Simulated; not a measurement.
**TaNO: computed property card**

TaNO:
```xyz
12
Lattice="4.9531 0.0000 0.0000 0.0000 5.0231 0.0000 -0.8836 0.0000 5.0964" Properties=species:S:1:pos:R:3 pbc="T T T"
Ta     0.8247     2.2792     3.6467
Ta     3.2448     2.7439     1.4497
Ta     2.8030     4.7908     3.9979
Ta     1.2665     0.2324     1.0985
N      1.3194     3.7373     4.9969
N      2.7501     1.2858     0.0994
N      2.3083     1.2257     2.6476
N      1.7612     3.7974     2.4488
O      0.0039     1.6412     1.7652
O      4.0656     3.3819     3.3312
O      4.5074     4.1527     0.7830
O     -0.4379     0.8704     4.3134
```

Space group P2_1/c (No. 14); conventional cell a = 4.9531 Å, b = 5.0231 Å, c = 5.1724 Å, α = 90.00°, β = 99.84°, γ = 90.00°.

Method: PBEsol in a plane-wave PAW code. Geometry: relaxed at this level of theory. Other levels are named where they apply.

**Cell and energy**

Volume per atom: 10.57 Å³
Density: 11.05 g/cm³
Formation energy from the elements (no fitted shifts): -2.01 eV/atom

**Electronic structure**

* **Band gap**: 1.87 eV (indirect)
* **Valence-band maximum**: on the Γ–Z line, 61 % of the way from Γ (k = 0.000, 0.307, 0.000 in fractions of the reciprocal vectors)
* **Conduction-band minimum**: at Y2 (k = 0.500, 0.000, 0.000 in fractions of the reciprocal vectors)
* **Smallest direct gap on the standard path**: 2.12 eV
* **Electron effective mass**: 0.57, 0.89, 1.1 mₑ (principal values)
* **Electron effective mass with spin–orbit coupling**: 0.58, 0.91, 1.1 mₑ (principal values)
* **Hole effective mass with spin–orbit coupling**: 0.61, 1.4, 9.9 mₑ (principal values)
* **HSE06 gap on the PBEsol cell**: 3.11 eV
* **Gap with spin–orbit coupling**: 1.86 eV

**Mechanics**

- Bulk modulus (Birch–Murnaghan fit) = 274 GPa
- Pressure derivative B′ = 4.1
- Elastic constants (relaxed ions, GPa) = C11 = 456, C22 = 556, C33 = 497, C12 = 196, C13 = 167, C23 = 195, C44 = 113, C55 = 115, C66 = 174, C15 = 51.1, C25 = -12.1, C35 = -27.5, C46 = -2.5
- Mechanical stability = stable (all eigenvalues of C positive)
- Hill bulk and shear moduli = 290 and 138 GPa
- Young's modulus = 358 GPa
- Poisson's ratio = 0.29
- Debye temperature from the elastic constants = 536 K

**Dielectric response**

Electronic dielectric constant ε∞ (DFPT): 7.96 (xx), 9.84 (yy), 8.84 (zz)
Static dielectric constant ε0 (ions relaxed, cell fixed): 22.0 (xx), 34.3 (yy), 22.2 (zz)
Born charges (a third of the trace): Ta +6.40, N -3.49, O -2.91 e

**Phonons**

* **Highest zone-centre frequency (without LO–TO term)**: 827 cm^-1
* **Zone-centre stability**: no imaginary mode at Γ

Measured values beside these (the calculation is for a static lattice, so differences also hold thermal and zero-point effects unless the basis says static lattice):

```tsv
quantity	measured	PBEsol	basis and source
gap (eV)	2.50	1.87 (1.86 with spin–orbit coupling); HSE06 3.11	optical gap; temperature not stated; as given in Shiyou Chen, Lin-Wang Wang, Applied Physics Letters (2011), arXiv:1110.5603
```

The first step of the workflow began from a Materials Project structure, measured or hypothetical; the Crystallography Open Database files this formula in space group No. 14, but the cells were not matched. Its standing as an ambient phase is unchecked. Symmetry was held in the PBEsol relaxation. No spin polarisation was allowed. The references are the lowest solids computed at this level, not always the standard phases (solids in place of the gases). Scalar-relativistic: spin–orbit coupling is off unless named, which matters more the heavier the elements.

Potentials: the later of the program's two PAW sets.
